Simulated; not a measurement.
# PNH2+ (doublet): correlated methods under varied settings

What do other methods and options give for PNH2+ (doublet) at this geometry, and how long do they take?

The runs use an electronic-structure code, Gaussian basis; the settings change from run to run.

25 further runs of the same task are left out: 1 for a mislabelled method, 8 that didn't finish, 16 set aside as unsound or not needed.

### Step 1. The system

The geometry is a PBE0/def2-TZVP stationary point (not a proven minimum) of the parent state, kept for this charge and spin.

4 atoms, charge 1, spin multiplicity 2.

Atoms are counted from 1 here; the program's logs count them from 0.

Bond lengths: N1–P2 1.682 Å, N1–H3 1.006 Å, N1–H4 1.006 Å. Angles: P2–N1–H3 122.7°, P2–N1–H4 122.7°, H3–N1–H4 114.7°.

### Step 2. HF/6-31G*

Contents of in.yaml:

```yaml
crystal:
  periodic: [false, false, false]
  atoms:
    - {symbol: N, position_ang: [0.000000, 0.000000, 1.085170]}
    - {symbol: P, position_ang: [0.000000, 0.000000, -0.596692]}
    - {symbol: H, position_ang: [0.000000, 0.847233, 1.628141]}
    - {symbol: H, position_ang: [0.000000, -0.847233, 1.628141]}
basis:
  gaussian: {orbitals: "6-31G*"}
total_charge: 1
magnetization: {spin_polarized: false, initial_magnetization: 1}
hamiltonian: {xc: hf}
output: {forces: true, orbitals: {seedname: orbitals}}
```

On the command line:

```
$ dft run in.yaml --threads 1 --pin off --events-out ev --progress --plain --max-ram 2393MiB
```

What it wrote:

```text
Functional definition: HF
  name "HF"
  cite "Fock, Z. Phys. 61, 126 (1930) doi:10.1007/BF01340294"
  parent pbe
  exchange = exact_x
  correlation = 0
368 factors; integrals over basis functions are off by at most 9.0e-4 eV
mean field evaluation 1: about -10771.2917 eV, gradient 4.9e1 eV
mean field evaluation 2: about -10771.3206 eV, gradient 4.9e1 eV
mean field evaluation 4: about -10776.4448 eV, gradient 3.1e0 eV
mean field evaluation 8: about -10776.4875 eV, gradient 1.0e-1 eV
mean field evaluation 16: about -10774.4520 eV, gradient 9.4e0 eV
mean field evaluation 32: about -10775.0739 eV, gradient 1.1e0 eV
mean field -10776.48757925 eV, -396.0286139720 hartree, gradient 1.9e-5 eV, S^2 0.750000; 0 other end points of the search recorded, 0 dependent functions left out
the calculation of the forces begins
reference -10776.48757925 eV, -396.0286139720 hartree; 12, 11 occupied and 26, 27 virtual orbitals, 368 factors
Total energy: -10776.48757925 eV, -396.0286139720 hartree
Atom 0 at     0.000000     0.000000     1.085170 Å, force    -0.000000    -0.000000    -3.853560 eV/Å
Atom 1 at     0.000000     0.000000    -0.596692 Å, force     0.000000    -0.000000     3.868897 eV/Å
Atom 2 at     0.000000     0.847233     1.628141 Å, force     0.000000     0.078006    -0.007669 eV/Å
Atom 3 at     0.000000    -0.847233     1.628141 Å, force    -0.000000    -0.078006    -0.007669 eV/Å
Dipole moment:     0.000000    -0.000000     0.155614 e Å
```

Wall time 0.21 s (1 thread of Intel Xeon 6975P-C, shared host).

### Step 3. BCCD(T) on ROHF/6-31++G**

Changes to in.yaml since step 2:

```diff
@@ -8,6 +8,6 @@
 basis:
-  gaussian: {orbitals: "6-31G*"}
+  gaussian: {orbitals: "6-31++G**"}
 total_charge: 1
 magnetization: {spin_polarized: false, initial_magnetization: 1}
-hamiltonian: {xc: hf}
-output: {forces: true, orbitals: {seedname: orbitals}}
+correlation: {method: bccd_t, electrons: valence}
+scf: {omitted_lower_state_checks: [cluster_reference]}
```

The command is unchanged.

What it wrote, cut to the lines that bear on the results:

```text
Functional definition: HF
  name "HF"
  cite "Fock, Z. Phys. 61, 126 (1930) doi:10.1007/BF01340294"
  parent pbe
[...]
483 factors; integrals over basis functions are off by at most 1.4e-3 eV
[...]
mean field -10776.74435104 eV, -396.0380501612 hartree, gradient 1.2e-6 eV, S^2 0.750000; 6 other end points of the search recorded, 0 dependent functions left out
6 core orbitals not correlated: weight in the atoms' cores, before any rotation towards them, 1.000 or more for the frozen orbitals, at most 0.000 for the correlated occupied ones
reference -10776.74435104 eV, -396.0380501612 hartree; 6, 5 occupied and 42, 43 virtual orbitals, 483 factors
second order -7.08168901 eV of doubles, -0.07414646 eV of singles
cycle   1  -7.47221235 eV  change   -3.1e-1 eV  update   8.9e-2
[...]
cycle  14  -7.79994638 eV  change    6.5e-6 eV  update   6.2e-6
perturbative correction -0.30000970 eV, -0.0110251532 hartree
Total energy: -10784.84430712 eV, -396.3357180568 hartree
Checks for a lower state left out: cluster_reference
```

Run time: 1.5 s. Hardware: 1 thread of Intel Xeon 6975P-C, shared host.

From the report: correlation -8.1000 eV; largest double amplitude 0.11.

### Step 4. CCSD on UHF/cc-pVDZ

Contents of in.yaml:

```yaml
crystal:
  periodic: [false, false, false]
  atoms:
    - {symbol: N, position_ang: [0.000000, 0.000000, 1.085170]}
    - {symbol: P, position_ang: [0.000000, 0.000000, -0.596692]}
    - {symbol: H, position_ang: [0.000000, 0.847233, 1.628141]}
    - {symbol: H, position_ang: [0.000000, -0.847233, 1.628141]}
basis:
  gaussian: {orbitals: cc-pVDZ}
total_charge: 1
magnetization: {spin_polarized: true, initial_magnetization: 1}
correlation: {method: ccsd, electrons: all}
```

The command is unchanged.

What it wrote, cut to the lines that bear on the results:

```text
Functional definition: HF
  name "HF"
  cite "Fock, Z. Phys. 61, 126 (1930) doi:10.1007/BF01340294"
  parent pbe
[...]
414 factors; integrals over basis functions are off by at most 1.4e-3 eV
[...]
mean field -10777.38674060 eV, -396.0616575418 hartree, gradient 2.9e-6 eV, S^2 1.017415; 10 other end points of the search recorded, 0 dependent functions left out
determinant -10777.38674060 eV, -396.0616575418 hartree, with singles and doubles -10785.21918909 eV, -396.3494947149 hartree
determinant -10775.90934858 eV, -396.0073643865 hartree, with singles and doubles -10783.59326580 eV, -396.2897431360 hartree
determinant -10774.89012980 eV, -395.9699087874 hartree, with singles and doubles -10781.45267634 eV, -396.2110779243 hartree
determinant -10769.49053026 eV, -395.7714771643 hartree, with singles and doubles -10776.60085896 eV, -396.0327769242 hartree
reference -10777.38674060 eV, -396.0616575418 hartree; 12, 11 occupied and 30, 31 virtual orbitals, 414 factors
second order -6.89764073 eV of doubles, -0.00000000 eV of singles
cycle   1  -7.83245485 eV  change   -6.4e-6 eV  update   3.0e-3
[...]
cycle   7  -7.83873499 eV  change    1.8e-5 eV  update   2.2e-5
Total energy: -10785.22547558 eV, -396.3497257392 hartree
```

Run time: 2.5 s. Hardware: 1 thread of Intel Xeon 6975P-C, shared host.

From the report: ⟨S²⟩ of the determinant 1.017 (pure doublet: 0.75); correlation -7.8387 eV; T1 0.035; largest double amplitude 0.12.

### Step 5. CCSD(T) on ROHF/cc-pVDZ

Changes to in.yaml since step 4:

```diff
@@ -8,5 +8,7 @@
 basis:
-  gaussian: {orbitals: cc-pVDZ}
+  gaussian: {orbitals: cc-pVDZ, point_charges: [{charge: 1.00, position_ang: [4.026, -0.497, 0.561]}]}
 total_charge: 1
-magnetization: {spin_polarized: true, initial_magnetization: 1}
-correlation: {method: ccsd, electrons: all}
+magnetization: {spin_polarized: false, initial_magnetization: 1}
+correlation: {method: ccsd_t, electrons: valence, diis_vectors: 2}
+accuracy: high
+scf: {omitted_lower_state_checks: [cluster_reference]}
```

Same command.

What it wrote, cut to the lines that bear on the results:

```text
Functional definition: HF
  name "HF"
  cite "Fock, Z. Phys. 61, 126 (1930) doi:10.1007/BF01340294"
  parent pbe
[...]
894 factors; integrals over basis functions are off by at most 3.3e-9 eV
[...]
mean field -10773.87248143 eV, -395.9325108994 hartree, gradient 3.3e-8 eV, S^2 0.750000; 3 other end points of the search recorded, 0 dependent functions left out
6 core orbitals not correlated: weight in the atoms' cores, before any rotation towards them, 1.000 or more for the frozen orbitals, at most 0.000 for the correlated occupied ones
reference -10773.87248143 eV, -395.9325108994 hartree; 6, 5 occupied and 30, 31 virtual orbitals, 894 factors
second order -7.04594172 eV of doubles, -0.07977190 eV of singles
cycle   1  -7.44436990 eV  change   -3.2e-1 eV  update   9.1e-2
[...]
cycle  37  -7.81767636 eV  change  -1.5e-10 eV  update   1.1e-9
perturbative correction -0.28741012 eV, -0.0105621272 hartree
Total energy: -10781.97756791 eV, -396.2303673338 hartree
Checks for a lower state left out: cluster_reference
```

Wall time 1.5 s (1 thread of Intel Xeon 6975P-C, shared host).

From the report: correlation -8.1051 eV; T1 0.029; largest double amplitude 0.12.

### Step 6. CISDT/STO-3G

Contents of in.yaml:

```yaml
crystal:
  periodic: [false, false, false]
  atoms:
    - {symbol: N, position_ang: [0.000000, 0.000000, 1.085170]}
    - {symbol: P, position_ang: [0.000000, 0.000000, -0.596692]}
    - {symbol: H, position_ang: [0.000000, 0.847233, 1.628141]}
    - {symbol: H, position_ang: [0.000000, -0.847233, 1.628141]}
basis:
  gaussian: {orbitals: STO-3G}
total_charge: 1
magnetization: {spin_polarized: false, initial_magnetization: 1}
correlation: {active_space: {ras: {orbitals: [5, 1, 4], electrons: 11, max_holes: 3, max_particles: 3}, fixed_orbitals: true}}
accuracy: high
```

Launched as before.

What it wrote:

```text
Functional definition: HF
  name "HF"
  cite "Fock, Z. Phys. 61, 126 (1930) doi:10.1007/BF01340294"
  parent pbe
  exchange = exact_x
  correlation = 0
265 factors; integrals over basis functions are off by at most 1.1e-8 eV
mean field evaluation 1: about -10653.9362 eV, gradient 2.5e1 eV
mean field evaluation 2: about -10653.9778 eV, gradient 2.5e1 eV
mean field evaluation 4: about -10655.9832 eV, gradient 6.7e-1 eV
mean field evaluation 8: about -10655.9833 eV, gradient 8.6e-5 eV
mean field evaluation 16: about -10655.8610 eV, gradient 1.5e0 eV
mean field -10655.98334276 eV, -391.6001649614 hartree, gradient 7.2e-8 eV, S^2 0.750000; 2 other end points of the search recorded, 0 dependent functions left out
reference -10655.98334276 eV, -391.6001649614 hartree; 12, 11 occupied and 4, 5 virtual orbitals, 265 factors
state -10659.24029735 eV, -391.7198558350 hartree
Total energy: -10659.24029735 eV, -391.7198558350 hartree
```

Wall time 0.42 s (1 thread of Intel Xeon 6975P-C, shared host).

From the report: 1,857 determinants.

### Step 7. CCSDT on ROHF/cc-pVDZ

Changes to in.yaml since step 6:

```diff
@@ -8,6 +8,5 @@
 basis:
-  gaussian: {orbitals: STO-3G}
+  gaussian: {orbitals: cc-pVDZ, fitting: {mean_field: def2-universal-jkfit}}
 total_charge: 1
 magnetization: {spin_polarized: false, initial_magnetization: 1}
-correlation: {active_space: {ras: {orbitals: [5, 1, 4], electrons: 11, max_holes: 3, max_particles: 3}, fixed_orbitals: true}}
-accuracy: high
+correlation: {method: ccsdt, electrons: outside_noble_gas}
```

The command is unchanged.

What it wrote, cut to the lines that bear on the results:

```text
Functional definition: HF
  name "HF"
  cite "Fock, Z. Phys. 61, 126 (1930) doi:10.1007/BF01340294"
  parent pbe
[...]
241 factors; integrals over basis functions are off by at most 1.9e-1 eV
[...]
mean field -10777.16951976 eV, -396.0536748233 hartree, gradient 1.3e-6 eV, S^2 0.750000; 5 other end points of the search recorded, 0 dependent functions left out
[...]
determinant -10777.16951976 eV, -396.0536748233 hartree, with singles and doubles -10784.98969592 eV, -396.3410609965 hartree
determinant -10775.74985255 eV, -396.0015030158 hartree, with singles and doubles -10783.35113033 eV, -396.2808448219 hartree
6 core orbitals not correlated: weight in the atoms' cores, before any rotation towards them, 1.000 or more for the frozen orbitals, at most 0.000 for the correlated occupied ones
reference -10777.16951976 eV, -396.0536748233 hartree; 6, 5 occupied and 30, 31 virtual orbitals, 241 factors
second order -7.04437319 eV of doubles, -0.07955155 eV of singles
cycle   1  -7.44381146 eV  change   -3.2e-1 eV  update   1.0e-1
[...]
cycle  18  -8.13392125 eV  change    4.6e-7 eV  update   1.4e-6
Total energy: -10785.30344101 eV, -396.3525909158 hartree
```

It took 3.7 s on 1 thread of Intel Xeon 6975P-C, shared host.

From the report: correlation -8.1339 eV; T1 0.031; largest double amplitude 0.15.

### Step 8. The runs in one table

Where basis and cores are those of an earlier UCCSDT(Q)/cc-pVDZ run (-10785.3349 eV), and the state is the same kind, the miss against it is given.

```csv
level,correlated,functions,energy (eV),from UCCSDT(Q) (meV),time
HF/6-31G*,,38,-10776.4876,,0.21 s
BCCD(T) on ROHF/6-31++G**,valence,54,-10784.8443,,1.5 s
CCSD on UHF/cc-pVDZ,all,42,-10785.2255,,2.5 s
CCSD(T) on ROHF/cc-pVDZ (beside a point charge),valence,42,-10781.9776,,1.5 s
CISDT/STO-3G,outside noble gas,16,-10659.2403,,0.42 s
CCSDT on ROHF/cc-pVDZ,outside noble gas,42,-10785.3034,31.4,3.7 s
```

### Step 9. What came out

| quantity | value |
| --- | --- |
| runs | 6 |
| quickest | HF/6-31G*, 0.21 s |
| slowest | CCSDT on ROHF/cc-pVDZ, 3.7 s |

Total energies in different bases, with other cores or another treatment of relativity can't be set against each other. CCSDT on ROHF/cc-pVDZ took 18 times as long as HF/6-31G*; the jobs differ in more than the method.
